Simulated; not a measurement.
CuI: computed property card

CuI:
```
CuI
1.0
    0.00000     2.96970     2.96970
    2.96970     0.00000     2.96970
    2.96970     2.96970     0.00000
I Cu
1 1
Cartesian
  4.45454   4.45454   4.45454
  0.00000   0.00000   0.00000
```

Space group F-43m (No. 216), zinc blende; conventional cell a = b = c = 5.9394 Å, α = β = γ = 90.00°.

Method: plane-wave PAW PBEsol. Geometry: relaxed at this level of theory. Other levels are named where they apply.

Cell and energy:

* **Volume per atom**: 26.19 Å³
* **Density**: 6.04 g/cm³
* **Formation energy from the elements (no fitted shifts)**: -0.11 eV/atom

Electronic structure:

Band gap: 1.17 eV (direct)
Valence-band maximum: at Γ
Conduction-band minimum: at Γ
Electron effective mass: 0.14 mₑ (isotropic)
Hole effective mass, band 1 of 3 at the edge: 0.64 along [100], 3.0 along [110], 1.3 along [111] (mₑ)
Hole effective mass, band 2 of 3 at the edge: 0.64 along [100], 0.64 along [110], 1.3 along [111] (mₑ)
Hole effective mass, band 3 of 3 at the edge: 0.20 along [100], 0.16 along [110], 0.15 along [111] (mₑ)
HSE06 gap on the PBEsol cell: 2.76 eV
Gap with spin–orbit coupling: 1.00 eV

Mechanics:

- Bulk modulus (Birch–Murnaghan fit): 49.3 GPa
- Pressure derivative B′: 5.2
- Elastic constants (relaxed ions, GPa): C11 = 62.4, C12 = 42.9, C44 = 24.1
- Mechanical stability: stable (all eigenvalues of C positive)
- Hill bulk and shear moduli: 49.4 and 16.8 GPa
- Young's modulus: 45.2 GPa
- Poisson's ratio: 0.35
- Debye temperature from the elastic constants: 188 K
- Piezoelectric stress constants (proper, relaxed ions, C/m²): e14 = e25 = e36 = -0.06

Dielectric response:

* **Electronic dielectric constant ε∞ (DFPT)**: 6.70
* **Born charges (a third of the trace)**: I -1.00, Cu +1.00 e
* **Largest static χ(2) component**: 11 pm/V

Measured values beside these (the calculation is for a static lattice, so differences also hold thermal and zero-point effects unless the basis says static lattice):

```tsv
quantity	measured	PBEsol	basis and source
gap (eV)	3.12	1.17 (1.00 with spin–orbit coupling); HSE06 2.76	temperature not stated; as given in arXiv:2211.14644
a (Å)	6.053	5.939	temperature not stated; as given in arXiv:2305.18931
B₀ (GPa)	36.6	49.3	temperature not stated; as given in Abhijith M. Gopakumar, M. K. Gupta, R. Mittal et al., Physical Chemistry Chemical Physics (2017), arXiv:1612.07068
ε∞	4.84	6.70	temperature not stated; square of the low-frequency refractive index; as given in Yuwei Li, Jifeng Sun, David J. Singh, Physical Review Materials (2018), arXiv:1803.04771
ΔH_f (eV/atom)	-0.35	-0.11	room temperature; 298 K; as given in Amanda Wang, Ryan Kingsbury, Matthew McDermott et al., Scientific Reports (2021), doi:10.1038/s41598-021-94550-5
```

Symmetry was held in the PBEsol relaxation. The run is not spin-polarised. Signs of piezoelectric constants follow the polarity of the cell as given. The references are the lowest solids computed at this level, not always the standard phases. Spin–orbit coupling is left out wherever it is not named.

Potentials: the later of the program's two PAW sets.
